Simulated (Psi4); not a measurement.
# C2H5F (SMILES CCF) at PBE0/aug-cc-pVDZ

What is the vertical electron affinity of C2H5F at PBE0/aug-cc-pVDZ? 

The results are computed with Psi4 1.11.

2 further runs of the same task are left out: 1 that didn't finish, 1 set aside as unsound or not needed.

**The experiment to reproduce.**

NIST CCCBDB quotes, for the gas: dipole moment 1.96 D.

How close the calculation comes is told below.

### 1 Starting point

The species is C2H5F (8 atoms), meant as a singlet with charge 0. As SMILES, `CCF`. The coordinates come from a PBE0-D4/def2-TZVP relaxation.

Bond lengths: C1–C2 1.504 Å, C2–F3 1.386 Å, C1–H4 1.093 Å, C1–H5 1.092 Å, C1–H6 1.091 Å, C2–H7 1.094 Å, C2–H8 1.094 Å. Some angles: C1–C2–F3 110.1°, C1–C2–H7 111.6°, C1–C2–H8 111.6°, F3–C2–H7 107.4°, F3–C2–H8 107.4°, C2–C1–H4 109.9°, C2–C1–H5 110.8°, C2–C1–H6 110.8°, H7–C2–H8 108.6°, H4–C1–H5 108.4°.

### 2 Energy and forces at PBE0/aug-cc-pVDZ

Contents of c2h5f.py:

```python
import psi4

psi4.set_memory(1600000000)
psi4.set_num_threads(1)
psi4.core.set_output_file('c2h5f.out', False)

mol = psi4.geometry("""
0 1
C
C 1 1.503643
F 2 1.386054 1 110.09735
H 1 1.092988 2 109.86921 3 -179.99878
H 1 1.091561 4 108.36245 2 121.1445
H 1 1.091487 5 108.63345 4 -117.53214
H 2 1.094319 3 107.38351 1 121.66408
H 2 1.094351 7 108.64763 3 -115.84888
symmetry c1
no_reorient
no_com
""")

psi4.set_options({
    'basis': 'aug-cc-pVDZ',
    'reference': 'rks',
    'puream': True,
    'e_convergence': 1e-09,
    'd_convergence': 1e-08,
    'scf_type': 'pk',
    'dft_radial_points': 99,
    'dft_spherical_points': 590,
})

E = psi4.gradient("PBE0", molecule=mol)
print('gradient / Eh bohr^-1')
print(E.np.round(6))
```

Run with:

```sh
$ python c2h5f.py
```

c2h5f.out:

```text
gradient() will perform analytic gradient computation.

   => Loading Basis Set <=

    Name: AUG-CC-PVDZ
    Role: ORBITAL
    Keyword: BASIS

         ---------------------------------------------------------
                                   SCF
                              RKS Reference
                        1 Threads,   1525 MiB Core
         ---------------------------------------------------------

  ==> Geometry <==

    Molecular point group: c1
    Full point group: C1

    Geometry (in Angstrom), charge = 0, multiplicity = 1:

       Center              X                  Y                   Z               Mass
    ------------   -----------------  -----------------  -----------------  -----------------
         C           -0.000000530213     0.493654220197    -1.214598198599    12.000000000000
         C           -0.000000530213     0.493654220197     0.289044801401    12.000000000000
         F           -0.000000530213    -0.808003153791     0.765315492981    18.998403162730
         H            0.000021357377     1.521577635374    -1.586076623539     1.007825032230
         H           -0.886672387971    -0.011835118247    -1.601636907387     1.007825032230
         H            0.886516713039    -0.011904303057    -1.601692022046     1.007825032230
         H           -0.888878306018     0.989066783893     0.691533018835     1.007825032230
         H            0.889035244894     0.988964598172     0.691396800589     1.007825032230

  Running in c1 symmetry.

  Rotational constants: A =      1.22200  B =      0.31439  C =      0.27608 [cm^-1]
  Rotational constants: A =  36634.68018  B =   9425.25109  C =   8276.72408 [MHz]
  Nuclear repulsion =   79.415965941215816

  Charge       = 0
  Multiplicity = 1
  Electrons    = 26
  Nalpha       = 13
  Nbeta        = 13

  ==> Algorithm <==

  SCF Algorithm Type is PK.
  DIIS enabled.
  MOM disabled.
  Fractional occupation disabled.
  Guess Type is SAD.
  Energy threshold   = 1.00e-09
  Density threshold  = 1.00e-08
  Integral threshold = 1.00e-12

  ==> Primary Basis <==

  Basis Set: AUG-CC-PVDZ
    Blend: AUG-CC-PVDZ
    Number of shells: 52
    Number of basis functions: 114
    Number of Cartesian functions: 120
    Spherical Harmonics?: true
    Max angular momentum: 2

  ==> DFT Potential <==

   => LibXC <=

    Version 7.1.2

   => Composite Functional: PBE0 <=

    PBE0 Hyb-GGA Exchange-Correlation Functional

    Deriv               =              1
    GGA                 =           TRUE
    Meta                =          FALSE

    Exchange Hybrid     =           TRUE
    MP2 Hybrid          =          FALSE

   => Exchange Functionals <=

    0.7500   Perdew, Burke & Ernzerhof

   => Exact (HF) Exchange <=

    0.2500               HF

   => Correlation Functionals <=

    1.0000   Perdew, Burke & Ernzerhof

   => LibXC Density Thresholds  <==

    XC_HYB_GGA_XC_PBEH:  1.00E-15

   => Molecular Quadrature <=

    Radial Scheme          =       TREUTLER
    Pruning Scheme         =           NONE
    Nuclear Scheme         =       TREUTLER

    Blocking Scheme        =         OCTREE
    BS radius alpha        =              1
    Pruning alpha          =              1
    Radial Points          =             99
    Spherical Points       =            590
    Total Points           =         447148
    Total Blocks           =           3177
    Max Points             =            256
    Max Functions          =            114
    Weights Tolerance      =       1.00E-15

  ==> Integral Setup <==

  Using in-core PK algorithm.
   Calculation information:
      Number of atoms:                   8
      Number of AO shells:              52
      Number of primitives:            110
      Number of atomic orbitals:       120
      Number of basis functions:       114

      Integral cutoff                 1.00e-12
      Number of threads:                 1

  Performing in-core PK
  Using 42974580 doubles for integral storage.
  We computed 949979 shell quartets total.
  Whereas there are 950131 unique shell quartets.

  ==> DiskJK: Disk-Based J/K Matrices <==

    J tasked:                  Yes
    K tasked:                  Yes
    wK tasked:                  No
    Memory [MiB]:             1029
    Schwarz Cutoff:          1E-12

  Cached 7.7% of DFT collocation blocks in 0.108 [GiB].

  Minimum eigenvalue in the overlap matrix is 1.5464536213E-04.
  Reciprocal condition number of the overlap matrix is 1.3652516268E-05.
    Using symmetric orthogonalization.

  ==> Pre-Iterations <==

  SCF Guess: Superposition of Atomic Densities via on-the-fly atomic UHF (no occupation information).

   -------------------------
    Irrep   Nso     Nmo
   -------------------------
     A        114     114
   -------------------------
    Total     114     114
   -------------------------

  ==> Iterations <==

                        Total Energy        Delta E     RMS |[F,P]|

   @RKS iter SAD:  -178.32016126311953   -1.78320e+02   0.00000e+00
   @RKS iter   1:  -178.63110103519460   -3.10940e-01   6.15417e-03 ADIIS/DIIS
   @RKS iter   2:  -178.58762321516070    4.34778e-02   6.43068e-03 ADIIS/DIIS
   @RKS iter   3:  -178.88653170335539   -2.98908e-01   3.58033e-04 ADIIS/DIIS
   @RKS iter   4:  -178.88706856436892   -5.36861e-04   2.13149e-04 ADIIS/DIIS
   @RKS iter   5:  -178.88724331561062   -1.74751e-04   6.78224e-05 DIIS
   @RKS iter   6:  -178.88726316746707   -1.98519e-05   9.36672e-06 DIIS
   @RKS iter   7:  -178.88726364817234   -4.80705e-07   3.61158e-06 DIIS
   @RKS iter   8:  -178.88726372796259   -7.97903e-08   4.91439e-07 DIIS
   @RKS iter   9:  -178.88726372954460   -1.58201e-09   5.43919e-08 DIIS
   @RKS iter  10:  -178.88726372956918   -2.45848e-11   9.26045e-09 DIIS
  Energy and wave function converged.

  ==> Post-Iterations <==

   Electrons on quadrature grid:
      Ntotal   =   25.9999997754 ; deviation = -2.246e-07

    Orbital Energies [Eh]
    ---------------------

    Doubly Occupied:

       1A    -24.773044     2A    -10.306427     3A    -10.232388
       4A     -1.226051     5A     -0.792166     6A     -0.652099
       7A     -0.516213     8A     -0.513829     9A     -0.470736
      10A     -0.412466    11A     -0.407117    12A     -0.354512
      13A     -0.344552

    Virtual:

      14A      0.000119    15A      0.020577    16A      0.024940
      17A      0.032154    18A      0.057148    19A      0.062071
      20A      0.077467    21A      0.098931    22A      0.102822
      23A      0.112518    24A      0.122162    25A      0.123378
      26A      0.139320    27A      0.159574    28A      0.171173
      29A      0.176658    30A      0.197881    31A      0.215602
      32A      0.237739    33A      0.265380    34A      0.270264
      35A      0.285133    36A      0.305965    37A      0.321766
      38A      0.332840    39A      0.334528    40A      0.353243
      41A      0.381549    42A      0.386095    43A      0.389225
      44A      0.425651    45A      0.427317    46A      0.453024
      47A      0.456144    48A      0.470728    49A      0.490914
      50A      0.507802    51A      0.516711    52A      0.528885
      53A      0.532064    54A      0.578043    55A      0.592503
      56A      0.613320    57A      0.627682    58A      0.658056
      59A      0.662815    60A      0.677901    61A      0.723387
      62A      0.761128    63A      0.799860    64A      0.811244
      65A      0.893794    66A      0.913078    67A      0.994153
      68A      1.001459    69A      1.058513    70A      1.181592
      71A      1.182268    72A      1.234865    73A      1.248743
      74A      1.328571    75A      1.341794    76A      1.403822
      77A      1.426558    78A      1.499236    79A      1.541674
      80A      1.586849    81A      1.624167    82A      1.638548
      83A      1.655647    84A      1.693382    85A      1.720340
      86A      1.756761    87A      1.811240    88A      1.817312
      89A      1.900919    90A      1.903068    91A      1.913403
      92A      1.946324    93A      1.961180    94A      1.965248
      95A      2.013488    96A      2.167809    97A      2.176750
      98A      2.266143    99A      2.335578   100A      2.343774
     101A      2.428600   102A      2.433999   103A      2.540823
     104A      2.582986   105A      2.654571   106A      2.666532
     107A      2.767479   108A      2.798269   109A      3.281839
     110A      4.584166   111A      4.591884   112A      4.673099
     113A      4.694989   114A      4.707896

    Final Occupation by Irrep:
              A
    DOCC [    13 ]
    NA   [    13 ]
    NB   [    13 ]

  @RKS Final Energy:  -178.88726372956918

   => Energetics <=

    Nuclear Repulsion Energy =             79.4159659412158163
    One-Electron Energy =                -402.1643926394550590
    Two-Electron Energy =                 161.2985872181127434
    DFT Exchange-Correlation Energy =     -17.4374242494426674
    Empirical Dispersion Energy =           0.0000000000000000
    VV10 Nonlocal Energy =                  0.0000000000000000
    Total Energy =                       -178.8872637295691845

Computation Completed

Properties will be evaluated at   0.000000,   0.000000,   0.000000 [a0]

Properties computed using the SCF density matrix

 Multipole Moments:

 ------------------------------------------------------------------------------------
     Multipole            Electronic (a.u.)      Nuclear  (a.u.)        Total (a.u.)
 ------------------------------------------------------------------------------------

 L = 1.  Multiply by 2.5417464519 to convert [e a0] to [Debye]
 Dipole X            :         -0.0000126            0.0000217            0.0000091
 Dipole Y            :         -3.3455358            4.0207549            0.6752191
 Dipole Z            :          3.5763894           -3.9154307           -0.3390413
 Magnitude           :                                                    0.7555592

 ------------------------------------------------------------------------------------

	total time  =         25 seconds =       0.42 minutes

         ------------------------------------------------------------
                                   SCF GRAD
         ------------------------------------------------------------

  ==> Geometry <==

    Molecular point group: c1
    Full point group: C1

    Geometry (in Angstrom), charge = 0, multiplicity = 1:

       Center              X                  Y                   Z               Mass
    ------------   -----------------  -----------------  -----------------  -----------------
         C           -0.000000530213     0.493654220197    -1.214598198599    12.000000000000
         C           -0.000000530213     0.493654220197     0.289044801401    12.000000000000
         F           -0.000000530213    -0.808003153791     0.765315492981    18.998403162730
         H            0.000021357377     1.521577635374    -1.586076623539     1.007825032230
         H           -0.886672387971    -0.011835118247    -1.601636907387     1.007825032230
         H            0.886516713039    -0.011904303057    -1.601692022046     1.007825032230
         H           -0.888878306018     0.989066783893     0.691533018835     1.007825032230
         H            0.889035244894     0.988964598172     0.691396800589     1.007825032230

  Nuclear repulsion =   79.415965941215816

  ==> Basis Set <==

  Basis Set: AUG-CC-PVDZ
    Blend: AUG-CC-PVDZ
    Number of shells: 52
    Number of basis functions: 114
    Number of Cartesian functions: 120
    Spherical Harmonics?: true
    Max angular momentum: 2

  ==> DirectJKGrad: Integral-Direct SCF Gradients <==

    Gradient:                    1
    J tasked:                  Yes
    K tasked:                  Yes
    wK tasked:                  No
    Integrals threads:           1
    Schwarz Cutoff:          1E-12

  ==> DFT Potential <==

   => LibXC <=

    Version 7.1.2

   => Composite Functional: PBE0 <=

    PBE0 Hyb-GGA Exchange-Correlation Functional

    Deriv               =              1
    GGA                 =           TRUE
    Meta                =          FALSE

    Exchange Hybrid     =           TRUE
    MP2 Hybrid          =          FALSE

   => Exchange Functionals <=

    0.7500   Perdew, Burke & Ernzerhof

   => Exact (HF) Exchange <=

    0.2500               HF

   => Correlation Functionals <=

    1.0000   Perdew, Burke & Ernzerhof

   => LibXC Density Thresholds  <==

    XC_HYB_GGA_XC_PBEH:  1.00E-15

   => Molecular Quadrature <=

    Radial Scheme          =       TREUTLER
    Pruning Scheme         =           NONE
    Nuclear Scheme         =       TREUTLER

    Blocking Scheme        =         OCTREE
    BS radius alpha        =              1
    Pruning alpha          =              1
    Radial Points          =             99
    Spherical Points       =            590
    Total Points           =         447148
    Total Blocks           =           3177
    Max Points             =            256
    Max Functions          =            114
    Weights Tolerance      =       1.00E-15

  -Total Gradient:
     Atom            X                  Y                   Z
    ------   -----------------  -----------------  -----------------
       1        0.000053235845     0.000539625368    -0.001500343924
       2       -0.000036708048    -0.004574466822     0.003934805406
       3        0.000004965243     0.007062296340    -0.002954469806
       4       -0.000000520371    -0.003916339961     0.001113837392
       5        0.003430471050     0.001845033763     0.001467183817
       6       -0.003470749579     0.001867586964     0.001477730712
       7        0.003354635841    -0.001422333079    -0.001770920232
       8       -0.003335326053    -0.001417702399    -0.001772051666

	total time  =          9 seconds =       0.15 minutes
```

Standard output:

```text
gradient / Eh bohr^-1
[[ 5.300e-05  5.400e-04 -1.500e-03]
 [-3.700e-05 -4.574e-03  3.935e-03]
 [ 5.000e-06  7.062e-03 -2.954e-03]
 [-1.000e-06 -3.916e-03  1.114e-03]
 [ 3.430e-03  1.845e-03  1.467e-03]
 [-3.471e-03  1.868e-03  1.478e-03]
 [ 3.355e-03 -1.422e-03 -1.771e-03]
 [-3.335e-03 -1.418e-03 -1.772e-03]]
```

Run time: 35 s. Hardware: 1 thread of Intel Xeon Platinum 8488C (Sapphire Rapids), shared host; peak memory 0.68 GiB.

[end of part 1 of 2]
